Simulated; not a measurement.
# CHAlP (quartet): from a generated start to a stationary point

Where does this start of CHAlP (quartet) end when it is relaxed?

Method: UKS PBE0/def2-TZVP; program: unnamed code, Gaussian basis.

### Step 1. The system as given

4 atoms, charge 0, spin multiplicity 4.

Atoms are counted from 1 here; the program's logs count them from 0.

Bond lengths: Al1–C2 1.914 Å, Al1–P3 2.334 Å, C2–P3 1.783 Å, C2–H4 1.075 Å. Angles: C2–Al1–P3 48.4°, Al1–C2–P3 78.2°, Al1–C2–H4 150.8°, P3–C2–H4 131.1°, Al1–P3–C2 53.4°.

Coordinates:

```xyz
4
charge 0, multiplicity 4
Al   -1.24659   -0.31299   -0.00186
C    -0.01664    1.15413    0.00660
P     1.08640   -0.24682   -0.00135
H     0.18351    2.21054    0.01265
```

The start was built by rule and, where that kept it together, relaxed with GFN2-xTB. Sticks and bond lists go by distance. 

### Step 2. Relaxation

Input file in.yaml:

```yaml
crystal:
  periodic: [false, false, false]
  atoms:
    - {symbol: Al, position_ang: [-1.246595, -0.312989, -0.001863]}
    - {symbol: C, position_ang: [-0.016641, 1.154129, 0.006598]}
    - {symbol: P, position_ang: [1.086402, -0.246824, -0.001347]}
    - {symbol: H, position_ang: [0.183512, 2.210543, 0.012650]}
basis:
  gaussian: {orbitals: def2-TZVP}
magnetization: {spin_polarized: true, initial_magnetization: 3}
hamiltonian: {xc: pbe0}
relax: {f_tol: 0.004, max_steps: 80}
```

Run with:

```sh
dft run in.yaml --threads 1 --pin off --events-out ev --progress --plain --max-ram 2176MiB
```

The log of the run:

```text
Functional definition: PBE0
  name "PBE0"
  cite "Adamo & Barone, J. Chem. Phys. 110, 6158 (1999) doi:10.1063/1.478522"
  cite "Perdew, Burke & Ernzerhof, Phys. Rev. Lett. 77, 3865 (1996) doi:10.1103/PhysRevLett.77.3865"
  parent pbe
  parameter a = 0.25
  parameter kappa = 0.804
  parameter beta = 0.06672455060314922
  exchange = (1 - a)*pbe_x(kappa = kappa, mu = beta*pi^2/3) + a*exact_x
  correlation = pbe_c(beta = beta)
785 factors; their error is unknown
mean field evaluation 1: about -16917.2766 eV, gradient 4.4e1 eV
mean field evaluation 2: about -16870.7720 eV, gradient 7.9e1 eV
mean field evaluation 4: about -16927.3559 eV, gradient 7.1e0 eV
mean field evaluation 8: about -16927.7234 eV, gradient 1.2e-1 eV
mean field evaluation 16: about -16927.7461 eV, gradient 2.6e-3 eV
mean field evaluation 32: about -16927.7341 eV, gradient 9.6e-1 eV
mean field -16927.74610777 eV, -622.0831954223 hartree, gradient 5.8e-5 eV, S^2 3.768247; 4 other end points of the search recorded, 0 dependent functions left out
the calculation of the forces begins
reference -16927.74613145 eV, -622.0831962925 hartree; 19, 16 occupied and 92, 95 virtual orbitals, 785 factors
relax step   1: F+E_penalty+E_count = -16927.74610777 eV  Δ(F+E_penalty+E_count) = +0.000e0 eV  max|allowed force component| = 1.060e0 eV/Å  Δτ_max = 0.0000 Å  (69 SCF iters, accepted)
these checks for a lower state are left out or cut short: starts, cluster_reference, orbital_swaps, neighbouring_geometries, increment
785 factors; their error is unknown
mean field -16927.77856776 eV, -622.0843883049 hartree, gradient 1.0e-5 eV, S^2 3.766632; 0 other end points of the search recorded, 0 dependent functions left out
the calculation of the forces begins
reference -16927.77859151 eV, -622.0843891776 hartree; 19, 16 occupied and 92, 95 virtual orbitals, 785 factors
relax step   2: F+E_penalty+E_count = -16927.77856776 eV  Δ(F+E_penalty+E_count) = -3.246e-2 eV  max|allowed force component| = 5.889e-1 eV/Å  Δτ_max = 0.0256 Å  (44 SCF iters, accepted)
these checks for a lower state are left out or cut short: starts, cluster_reference, orbital_swaps, neighbouring_geometries, increment
785 factors; their error is unknown
mean field -16927.81535684 eV, -622.0857402785 hartree, gradient 1.0e-5 eV, S^2 3.761968; 0 other end points of the search recorded, 0 dependent functions left out
the calculation of the forces begins
reference -16927.81538109 eV, -622.0857411698 hartree; 19, 16 occupied and 92, 95 virtual orbitals, 785 factors
relax step   3: F+E_penalty+E_count = -16927.81535684 eV  Δ(F+E_penalty+E_count) = -3.679e-2 eV  max|allowed force component| = 2.257e-1 eV/Å  Δτ_max = 0.0762 Å  (47 SCF iters, accepted)
these checks for a lower state are left out or cut short: starts, cluster_reference, orbital_swaps, neighbouring_geometries, increment
785 factors; their error is unknown
mean field -16927.81723822 eV, -622.0858094178 hartree, gradient 1.4e-5 eV, S^2 3.761686; 0 other end points of the search recorded, 0 dependent functions left out
the calculation of the forces begins
reference -16927.81726254 eV, -622.0858103116 hartree; 19, 16 occupied and 92, 95 virtual orbitals, 785 factors
relax step   4: F+E_penalty+E_count = -16927.81723822 eV  Δ(F+E_penalty+E_count) = -1.881e-3 eV  max|allowed force component| = 8.035e-2 eV/Å  Δτ_max = 0.0132 Å  (46 SCF iters, accepted)
these checks for a lower state are left out or cut short: starts, cluster_reference, orbital_swaps, neighbouring_geometries, increment
785 factors; their error is unknown
mean field evaluation 64: about -16927.8180 eV, gradient 1.1e-3 eV
mean field -16927.81799452 eV, -622.0858372114 hartree, gradient 2.4e-5 eV, S^2 3.760994; 0 other end points of the search recorded, 0 dependent functions left out
the calculation of the forces begins
reference -16927.81801893 eV, -622.0858381086 hartree; 19, 16 occupied and 92, 95 virtual orbitals, 785 factors
relax step   5: F+E_penalty+E_count = -16927.81799452 eV  Δ(F+E_penalty+E_count) = -7.563e-4 eV  max|allowed force component| = 5.451e-2 eV/Å  Δτ_max = 0.0107 Å  (45 SCF iters, accepted)
these checks for a lower state are left out or cut short: starts, cluster_reference, orbital_swaps, neighbouring_geometries, increment
785 factors; their error is unknown
mean field -16927.81814772 eV, -622.0858428416 hartree, gradient 1.5e-5 eV, S^2 3.760572; 0 other end points of the search recorded, 0 dependent functions left out
the calculation of the forces begins
reference -16927.81817225 eV, -622.0858437431 hartree; 19, 16 occupied and 92, 95 virtual orbitals, 785 factors
relax step   6: F+E_penalty+E_count = -16927.81814772 eV  Δ(F+E_penalty+E_count) = -1.532e-4 eV  max|allowed force component| = 2.388e-2 eV/Å  Δτ_max = 0.0095 Å  (45 SCF iters, accepted)
these checks for a lower state are left out or cut short: starts, cluster_reference, orbital_swaps, neighbouring_geometries, increment
785 factors; their error is unknown
mean field -16927.81819174 eV, -622.0858444590 hartree, gradient 8.8e-6 eV, S^2 3.760704; 0 other end points of the search recorded, 0 dependent functions left out
the calculation of the forces begins
reference -16927.81821622 eV, -622.0858453587 hartree; 19, 16 occupied and 92, 95 virtual orbitals, 785 factors
relax step   7: F+E_penalty+E_count = -16927.81819174 eV  Δ(F+E_penalty+E_count) = -4.401e-5 eV  max|allowed force component| = 5.075e-3 eV/Å  Δτ_max = 0.0034 Å  (47 SCF iters, accepted)
these checks for a lower state are left out or cut short: starts, cluster_reference, orbital_swaps, neighbouring_geometries, increment
785 factors; their error is unknown
mean field -16927.81819232 eV, -622.0858444805 hartree, gradient 2.9e-5 eV, S^2 3.760707; 0 other end points of the search recorded, 0 dependent functions left out
the calculation of the forces begins
reference -16927.81821680 eV, -622.0858453802 hartree; 19, 16 occupied and 92, 95 virtual orbitals, 785 factors
relax step   8: F+E_penalty+E_count = -16927.81819232 eV  Δ(F+E_penalty+E_count) = -5.848e-7 eV  max|allowed force component| = 2.775e-4 eV/Å  Δτ_max = 0.0002 Å  (30 SCF iters, accepted)
785 factors; their error is unknown
mean field evaluation 96: about -16927.8181 eV, gradient 5.6e-2 eV
mean field -16927.81819232 eV, -622.0858444805 hartree, gradient 2.9e-5 eV, S^2 3.760707; 5 other end points of the search recorded, 0 dependent functions left out
the calculation of the forces begins
reference -16927.81821680 eV, -622.0858453802 hartree; 19, 16 occupied and 92, 95 virtual orbitals, 785 factors
Total energy: -16927.81821680 eV, -622.0858453802 hartree
Atom 0 at    -1.275791    -0.217841    -0.001322 Å, force    -0.000083    -0.000109     0.000001 eV/Å
Atom 1 at     0.054324     1.098291     0.006290 Å, force     0.000073    -0.000198    -0.000007 eV/Å
Atom 2 at     1.141358    -0.255662    -0.001396 Å, force    -0.000027     0.000029     0.000002 eV/Å
Atom 3 at     0.086787     2.180071     0.012466 Å, force     0.000037     0.000277     0.000004 eV/Å
Dipole moment:    -0.533595    -0.019835    -0.000149 e Å
```

Wall time 22 s (1 thread of AMD EPYC 9R45, shared host); peak memory 0.25 GiB.

Step by step:

```tsv
step	energy from step 1 (eV)	largest force component (eV/Å)
1	0.0000	1.0599
2	-0.0325	0.5889
3	-0.0692	0.2257
4	-0.0711	0.0803
5	-0.0719	0.0545
6	-0.0720	0.0239
7	-0.0721	0.0051
8	-0.0721	0.0003
```

Close pairs (by a distance rule), those that changed most:

```tsv
bond	before (Å)	after (Å)	change (Å)
Al1–P3	2.334	2.417	+0.084
C2–P3	1.783	1.736	-0.047
Al1–C2	1.914	1.871	-0.043
C2–H4	1.075	1.082	+0.007
```

Mulliken charges at the end point, from the report:

```tsv
atom	value (e)
Al1	0.26
C2	-0.34
P3	-0.08
H4	0.16
```

At the end: Bond lengths: Al1–C2 1.871 Å, Al1–P3 2.417 Å, C2–P3 1.736 Å, C2–H4 1.082 Å. Angles: C2–Al1–P3 45.6°, Al1–C2–P3 84.1°, Al1–C2–H4 136.4°, P3–C2–H4 139.5°, Al1–P3–C2 50.3°.

### Step 3. Results

```
                  quantity           value
                     steps               8
             energy gained        0.072 eV
shift from the start (rms)         0.089 Å
              total energy  -16927.8182 eV
             dipole moment          2.56 D
                      ⟨S²⟩           3.761
```

**Reading.** The bonds of the start are those of the end. Al1–P3 went from 2.334 to 2.417 Å. No vibrations were run, so this is a stationary point, not a proven minimum, and this spin need not be the ground state's.
